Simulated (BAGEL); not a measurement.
# C4H9Cl (2-chloro-2-methylpropane): HF/3-21G (density fitting with cc-pvqz-jkfit)

Aim: the energy change on altering one bond length of C4H9Cl (2-chloro-2-methylpropane) at HF/3-21G (density fitting with cc-pvqz-jkfit), from 2 runs. 

Program for the calculation: BAGEL 1.2.2.

4 further runs of the same task are left out: 3 that didn't finish, 1 set aside as unsound or not needed. Runs told in other sessions of the task aren't counted.

**The experiment to reproduce.**

From NIST CCCBDB, for the gas: dipole moment 2.13 D.

The runs below are set against these values where they give the same quantity.

## 1. The structure to begin with

C4H9Cl has 14 atoms, charge 0, and is taken as a singlet. SMILES: `CC(C)(C)Cl`. Geometry: relaxed at PBE0-D4/def2-TZVP.

Bond lengths: C1–C2 1.516 Å, C2–C3 1.516 Å, C2–C4 1.516 Å, C2–Cl5 1.821 Å, C1–H6 1.091 Å, C1–H7 1.091 Å, C1–H8 1.094 Å, C3–H9 1.091 Å, C3–H10 1.091 Å, C3–H11 1.094 Å, C4–H12 1.094 Å, C4–H13 1.091 Å, C4–H14 1.091 Å. Some angles: C1–C2–C3 111.5°, C1–C2–C4 111.5°, C1–C2–Cl5 107.3°, C3–C2–C4 111.5°, C3–C2–Cl5 107.3°, C4–C2–Cl5 107.3°, C2–C1–H6 111.0°, C2–C1–H7 111.0°, C2–C1–H8 109.4°, C2–C3–H9 111.0°.

## 2. The energy at HF/3-21G (density fitting with cc-pvqz-jkfit)

job.json

```json
{ "bagel": [

{
  "title": "molecule",
  "basis": "3-21g",
  "df_basis": "cc-pvqz-jkfit",
  "angstrom": true,
  "geometry": [
    { "atom": "C", "xyz": [   -1.325910,    0.550750,    0.216490 ] },
    { "atom": "C", "xyz": [    0.118880,    0.274420,   -0.149880 ] },
    { "atom": "C", "xyz": [    0.968360,    0.029210,    1.081490 ] },
    { "atom": "C", "xyz": [    0.233390,   -0.866490,   -1.141460 ] },
    { "atom": "Cl", "xyz": [    0.766190,    1.768450,   -0.965930 ] },
    { "atom": "H", "xyz": [   -1.400450,    1.399320,    0.897950 ] },
    { "atom": "H", "xyz": [   -1.919640,    0.767030,   -0.672740 ] },
    { "atom": "H", "xyz": [   -1.750110,   -0.328540,    0.710670 ] },
    { "atom": "H", "xyz": [    0.912000,    0.874080,    1.769260 ] },
    { "atom": "H", "xyz": [    2.013220,   -0.127740,    0.810070 ] },
    { "atom": "H", "xyz": [    0.607350,   -0.864120,    1.600060 ] },
    { "atom": "H", "xyz": [   -0.146780,   -1.785000,   -0.684180 ] },
    { "atom": "H", "xyz": [    1.272490,   -1.029390,   -1.430860 ] },
    { "atom": "H", "xyz": [   -0.348990,   -0.661980,   -2.040930 ] }
  ]
},
{ "title": "hf" },
{ "title": "print", "file": "orbitals.molden", "orbitals": true }

]}
```

Started as:

```console
$ BAGEL_NUM_THREADS=1 BAGEL job.json > job.out
```

The program printed:

```text
* using 1 threads per process

  ===============================================================
  ===============================================================

  *** Geometry ***

  { "atom" : "C", "xyz" : [     -2.505607,      1.040767,      0.409107 ] },
  { "atom" : "C", "xyz" : [      0.224651,      0.518579,     -0.283232 ] },
  { "atom" : "C", "xyz" : [      1.829935,      0.055199,      2.043720 ] },
  { "atom" : "C", "xyz" : [      0.441043,     -1.637429,     -2.157047 ] },
  { "atom" : "Cl", "xyz" : [      1.447889,      3.341886,     -1.825343 ] },
  { "atom" : "H", "xyz" : [     -2.646467,      2.644332,      1.696880 ] },
  { "atom" : "H", "xyz" : [     -3.627594,      1.449477,     -1.271294 ] },
  { "atom" : "H", "xyz" : [     -3.307229,     -0.620851,      1.342972 ] },
  { "atom" : "H", "xyz" : [      1.723430,      1.651772,      3.343417 ] },
  { "atom" : "H", "xyz" : [      3.804434,     -0.241394,      1.530810 ] },
  { "atom" : "H", "xyz" : [      1.147725,     -1.632950,      3.023675 ] },
  { "atom" : "H", "xyz" : [     -0.277374,     -3.373161,     -1.292913 ] },
  { "atom" : "H", "xyz" : [      2.404658,     -1.945265,     -2.703934 ] },
  { "atom" : "H", "xyz" : [     -0.659496,     -1.250961,     -3.856799 ] },

  Number of auxiliary basis functions:     1031

  Since a DF basis is specified, we compute 2- and 3-index integrals:
    o Being stored without compression. Storage requirement is 0.037 GB

  Number of basis functions:       67
  Number of electrons      :       50

    * METHOD: MOLECULE                             1.58

  *** RHF ***

  === Nuclear Repulsion ===
   242.0863189756

      * DIIS with orbital gradients will be used.

  === RHF iteration (3-21g) ===
      0       -613.06486112          0.01494756           0.23
      1       -613.15276047          0.00418146           0.23
      2       -613.15996743          0.00115630           0.23
      3       -613.16064018          0.00020101           0.23
      4       -613.16065949          0.00004544           0.23
      5       -613.16066153          0.00000791           0.23
      6       -613.16066163          0.00000345           0.23
      7       -613.16066164          0.00000108           0.23
      8       -613.16066164          0.00000021           0.23
      9       -613.16066164          0.00000007           0.23
     10       -613.16066164          0.00000002           0.23
     11       -613.16066164          0.00000001           0.23
    * SCF iteration converged.

    * Permanent dipole moment:
           (    0.402093,     0.928119,    -0.506949) a.u.

    * METHOD: HF                                   3.17

    * METHOD: PRINT                                0.01

  ===============================================================
```

It took 5.1 s on 1 thread of Arm Neoverse V2, shared host; peak memory 0.18 GiB.

## 3. The distorted shape at the same level

calc.json

```json
{ "bagel" : [

{
  "title" : "molecule",
  "basis" : "3-21g",
  "df_basis" : "cc-pvqz-jkfit",
  "angstrom" : "true",
  "geometry" : [
    { "atom" : "C", "xyz" : [      -1.520114,       0.102515,       0.461319 ] },
    { "atom" : "C", "xyz" : [      -0.075324,      -0.173815,       0.094949 ] },
    { "atom" : "C", "xyz" : [       0.774156,      -0.419025,       1.326319 ] },
    { "atom" : "C", "xyz" : [       0.039186,      -1.314725,      -0.896631 ] },
    { "atom" : "Cl", "xyz" : [       0.766190,       1.768450,      -0.965930 ] },
    { "atom" : "H", "xyz" : [      -1.594654,       0.951085,       1.142779 ] },
    { "atom" : "H", "xyz" : [      -2.113844,       0.318795,      -0.427911 ] },
    { "atom" : "H", "xyz" : [      -1.944314,      -0.776775,       0.955499 ] },
    { "atom" : "H", "xyz" : [       0.717796,       0.425845,       2.014089 ] },
    { "atom" : "H", "xyz" : [       1.819016,      -0.575975,       1.054899 ] },
    { "atom" : "H", "xyz" : [       0.413146,      -1.312355,       1.844889 ] },
    { "atom" : "H", "xyz" : [      -0.340984,      -2.233235,      -0.439351 ] },
    { "atom" : "H", "xyz" : [       1.078286,      -1.477625,      -1.186031 ] },
    { "atom" : "H", "xyz" : [      -0.543194,      -1.110215,      -1.796101 ] }
  ]
},

{ "title" : "hf" },

{ "title" : "print", "file" : "orbitals.molden", "orbitals" : "true" }

]}
```

Started as:

```console
$ BAGEL_NUM_THREADS=1 BAGEL calc.json > calc.out
```

The program printed:

```text
* using 1 threads per process

  ===============================================================
  ===============================================================

  *** Geometry ***

  { "atom" : "C", "xyz" : [     -2.872599,      0.193725,      0.871767 ] },
  { "atom" : "C", "xyz" : [     -0.142342,     -0.328463,      0.179428 ] },
  { "atom" : "C", "xyz" : [      1.462943,     -0.791842,      2.506380 ] },
  { "atom" : "C", "xyz" : [      0.074051,     -2.484470,     -1.694387 ] },
  { "atom" : "Cl", "xyz" : [      1.447889,      3.341886,     -1.825343 ] },
  { "atom" : "H", "xyz" : [     -3.013459,      1.797290,      2.159539 ] },
  { "atom" : "H", "xyz" : [     -3.994586,      0.602435,     -0.808635 ] },
  { "atom" : "H", "xyz" : [     -3.674221,     -1.467892,      1.805631 ] },
  { "atom" : "H", "xyz" : [      1.356438,      0.804730,      3.806077 ] },
  { "atom" : "H", "xyz" : [      3.437442,     -1.088435,      1.993470 ] },
  { "atom" : "H", "xyz" : [      0.780733,     -2.479992,      3.486335 ] },
  { "atom" : "H", "xyz" : [     -0.644366,     -4.220203,     -0.830253 ] },
  { "atom" : "H", "xyz" : [      2.037665,     -2.792307,     -2.241274 ] },
  { "atom" : "H", "xyz" : [     -1.026488,     -2.098002,     -3.394139 ] },

  Number of auxiliary basis functions:     1031

  Since a DF basis is specified, we compute 2- and 3-index integrals:
    o Being stored without compression. Storage requirement is 0.037 GB

  Number of basis functions:       67
  Number of electrons      :       50

    * METHOD: MOLECULE                             1.50

  *** RHF ***

  === Nuclear Repulsion ===
   223.1393087010

      * DIIS with orbital gradients will be used.

  === RHF iteration (3-21g) ===
      0       -613.00189171          0.01536148           0.23
      1       -613.10996392          0.00588167           0.23
      2       -613.12577640          0.00183150           0.23
      3       -613.12787332          0.00051348           0.23
      4       -613.12799764          0.00009852           0.23
      5       -613.12800605          0.00001333           0.23
      6       -613.12800628          0.00000568           0.22
      7       -613.12800632          0.00000229           0.23
      8       -613.12800633          0.00000087           0.23
      9       -613.12800633          0.00000026           0.23
     10       -613.12800633          0.00000005           0.23
     11       -613.12800633          0.00000002           0.23
     12       -613.12800633          0.00000000           0.23
    * SCF iteration converged.

    * Permanent dipole moment:
           (    0.830694,     1.917411,    -1.047309) a.u.

    * METHOD: HF                                   3.40

    * METHOD: PRINT                                0.01

  ===============================================================
```

It took 5.1 s on 1 thread of Arm Neoverse V2, shared host; peak memory 0.18 GiB.

## 4. Results

Level: HF/3-21G (density fitting with cc-pvqz-jkfit).

| quantity | value |
| --- | --- |
| first shape: total energy | -613.16066 Eh |
| first shape: dipole moment | 2.88 D |
| first shape: HOMO energy | -11.47 eV |
| first shape: LUMO energy | 5.39 eV |
| first shape: HOMO–LUMO gap | 16.86 eV |
| distorted shape: total energy | -613.12801 Eh |
| distorted shape: dipole moment | 5.94 D |
| distorted shape: HOMO energy | -10.68 eV |
| distorted shape: LUMO energy | 1.75 eV |
| distorted shape: HOMO–LUMO gap | 12.43 eV |
| energy change with the C2–Cl5 bond stretched from 1.821 to 2.368 Å | 0.889 eV |

What this shows: With the C2–Cl5 bond stretched from 1.821 to 2.368 Å the energy rises by 0.89 eV (20.5 kcal/mol). The first shape isn't relaxed at this level, so the change isn't measured from a minimum. The measured dipole moment is 2.13 D (NIST CCCBDB); the computed value is 0.75 D (35 %) too high.
